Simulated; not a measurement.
2H WSe2 was calculated with PBE+SOC (plane waves, PAW).

Settings: plane-wave cutoff 520 eV, 12×12×4 k mesh (along the axes of the cell as run), Fermi–Dirac smearing 0.01 eV, PAW data made under PBE.

Response to compression and expansion:

Shape and atoms are relaxed at each volume.

| V (Å³/atom) | P (GPa) | direct gap at Γ (eV) | smallest gap on the k mesh (eV) | c (Å) |
|---|---|---|---|---|
| 23.055 | 0.16 | 2.646 | 1.160 | 14.504 |
| 23.535 | 0.07 | 2.684 | 1.185 | 14.797 |
| 24.016 | 0.01 | 2.717 | 1.207 | 15.092 |
| 24.496 | 0.00 | 2.749 | 1.227 | 15.391 |
| 24.976 | -0.04 | 2.778 | 1.244 | 15.691 |

The fundamental gap (1.19 eV at the equilibrium volume, with added k points) lies elsewhere than Γ–Γ.

Measured, for comparison: band gap 1.2 eV (room temperature, not corrected to a static lattice, bulk 2H; as tabulated in Bastos et al. (2019), arXiv:1903.08112).

Note: for a layered or molecular solid the relaxed cell lies over 5 % above the published volume, where the minimum can be shallow; the cell comes from a level without a dispersion term, which matters for the spacing of layers, chains or molecules.

The program is an electronic-structure code.
